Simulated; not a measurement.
# CH₃Si+ (singlet): trial inputs and their diagnosis

3 inputs are run for CH₃Si+ (singlet) as typed; the log has to tell whether the result can be used and what must change.

The runs use an electronic-structure code, Gaussian basis; the settings change from run to run.

17 further runs of the same task are left out: 6 that didn't finish, 11 set aside as unsound or not needed.

## (1) What is computed

The geometry is a PBE0/def2-TZVP stationary point (not a proven minimum) of the parent state, kept for this charge and spin.

5 atoms, charge 1, spin multiplicity 1.

Atoms are counted from 1 here; the program's logs count them from 0.

Bond lengths: Si1–C2 1.890 Å, Si1–H3 1.488 Å, Si1–H4 1.488 Å, Si1–H5 1.492 Å. Angles: C2–Si1–H3 112.5°, C2–Si1–H4 112.5°, C2–Si1–H5 101.7°, H3–Si1–H4 109.7°, H3–Si1–H5 110.2°, H4–Si1–H5 110.2°.

## (2) Attempt 1

Contents of in.yaml:

```yaml
crystal:
  periodic: [false, false, false]
  atoms:
    - {symbol: Si, position_ang: [-0.002716, 0.000000, 0.492711]}
    - {symbol: C, position_ang: [0.023717, -0.000001, -1.396758]}
    - {symbol: H, position_ang: [0.630455, -1.216386, 1.069825]}
    - {symbol: H, position_ang: [0.630650, 1.216284, 1.069826]}
    - {symbol: H, position_ang: [-1.468051, 0.000117, 0.775218]}
basis:
  gaussian: {orbitals: def2-SVP, point_charges: [{charge: 0.50, position_ang: [3.861, 0.866, -0.013]}]}
total_charge: 1
magnetization: {spin_polarized: false}
hamiltonian: {pseudopotentials: {relativity: scalar}}
correlation: {method: ccsd_t, frozen_orbitals: {Si: 20}}
```

Command:

```console
$ dft run in.yaml --threads 1 --pin off --events-out ev --progress --plain --max-ram 2393MiB
```

Output:

```text
Functional definition: HF
  name "HF"
  cite "Fock, Z. Phys. 61, 126 (1930) doi:10.1007/BF01340294"
  parent pbe
  exchange = exact_x
  correlation = 0
Error: "frozen_orbitals" has no count for C
```

It took 0.03 s on 1 thread of Arm Neoverse V1, shared host.

**Diagnosis.** The run was refused. The frozen-orbital counts are incomplete or too large. Cure: leave frozen_orbitals out, or give each element a count that its core has.

## (3) Attempt 2

Contents of in.yaml:

```yaml
crystal:
  periodic: [false, false, false]
  atoms:
    - {symbol: Si, position_ang: [-0.002716, 0.000000, 0.492711]}
    - {symbol: C, position_ang: [0.023717, -0.000001, -1.396758]}
    - {symbol: H, position_ang: [0.630455, -1.216386, 1.069825]}
    - {symbol: H, position_ang: [0.630650, 1.216284, 1.069826]}
    - {symbol: H, position_ang: [-1.468051, 0.000117, 0.775218]}
basis:
  gaussian: {orbitals: 6-31G, fitting: {mean_field: def2-universal-jkfit}}
total_charge: 1
correlation: {method: sc_nevpt2, electrons: outside_noble_gas, active_space: {window: {electrons: 4, orbitals: 6}, states: [{multiplicity: 1, weights: [1, 1, 0.5, 0.5]}], root: 1}}
symmetry: c1
output: {forces: true}
```

Launched as before.

Output:

```text
Error: YAML parse error: error: line 13 column 1: unknown field `symmetry`, expected one of crystal, accuracy, basis, kpoints, hamiltonian, magnetization, projection, total_charge, correlation, batch, efield, external_charges, scf, relax, neb, saddle, md, ramp, phonons, dielectric, real_time, elastic, magnetic_configurations, gw, evaluate, workflow, output, checkpoint, execution
  --> <input>:13:1
   |
11 | total_charge: 1
12 | correlation: {method: sc_nevpt2, electrons: outside_noble_gas, ac…
13 | symmetry: c1
   | ^ unknown field `symmetry`, expected one of crystal, accuracy, basis, kpoints, hamiltonian, magnetization, projection, total_charge, correlation, batch, efield, external_charges, scf, relax, neb, saddle, md, ramp, phonons, dielectric, real_time, elastic, magnetic_configurations, gw, evaluate, workflow, output, checkpoint, execution
14 | output: {forces: true}
   |
```

Wall time 0.03 s (1 thread of Arm Neoverse V1, shared host).

What is wrong: The run was refused. The input holds a key that the program doesn't read here. To mend it, remove it or spell it as the reference does.

## (4) Attempt 3

Contents of in.yaml:

```yaml
crystal:
  periodic: [false, false, false]
  atoms:
    - {symbol: Si, position_ang: [-0.002716, 0.000000, 0.492711]}
    - {symbol: C, position_ang: [0.023717, -0.000001, -1.396758]}
    - {symbol: H, position_ang: [0.630455, -1.216386, 1.069825]}
    - {symbol: H, position_ang: [0.630650, 1.216284, 1.069826]}
    - {symbol: H, position_ang: [-1.468051, 0.000117, 0.775218]}
basis:
  gaussian: {orbitals: cc-pVDZ}
total_charge: 1
correlation: {method: fic_mrcisd_q, electrons: outside_noble_gas, active_space: {window: {electrons: 2, orbitals: 2}}}
scf: {lower_state_search: off}
magnetization: {spin_polarized: true, initial_magnetization: 0}
```

Same command.

Output:

```text
Error: invalid value for `correlation.active_space`: it starts from restricted Hartree–Fock orbitals; set hamiltonian.xc: hf without magnetization.spin_polarized
```

Wall time 0.03 s (1 thread of Arm Neoverse V1, shared host).

**Diagnosis.** The run was refused. An active space is asked on unrestricted orbitals. Fix: drop spin_polarized: true.

## (5) Summary

| attempt | level | ended | cause | time |
| --- | --- | --- | --- | --- |
| 1 | CCSD(T) on RHF/def2-SVP | refused | the frozen-orbital counts are incomplete or too large | 0.03 s |
| 2 | NEVPT2(4,6)/6-31G | refused | the input holds a key that the program doesn't read here | 0.03 s |
| 3 | MRCISD+Q(2,2)/cc-pVDZ | refused | an active space is asked on unrestricted orbitals | 0.03 s |

3 refused.
